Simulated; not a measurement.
Spinel ZnGa2O4 was calculated with PBEsol-D3(BJ) (plane waves, PAW).

Numerical settings: plane-wave cutoff 520 eV, 8×8×8 k mesh, Fermi–Dirac smearing 0.01 eV, scalar-relativistic PAW data made under PBE.

Results at a series of volumes:

```csv
V (Å³/atom),E − E_lowest (meV/atom)
9.791,10.73
9.995,2.59
10.199,0.00
10.403,2.37
10.607,9.19
```

Q: Estimate the bulk modulus and its pressure derivative from these points.

A: V0 = 10.200 Å³/atom, B0 = 195 GPa, B′ = 4.5 (fit to the energies at full precision).

Shape and atoms are relaxed at each volume.

Measured, for comparison: equilibrium volume per atom 10.34 Å³/atom (temperature not stated, not corrected to a static lattice; as tabulated in Errandonea et al. (2009), arXiv:1005.0264). Computed (rounded) less measured: equilibrium volume per atom -1.4 %. A static lattice is as a rule a little smaller and stiffer than an uncorrected measurement, which narrows the difference in the equilibrium volume per atom and would widen misses of the other sign.

Note: the bulk modulus comes from volumes at which shape and atoms were relaxed.

The computed numbers hold no vibrational or temperature effects.
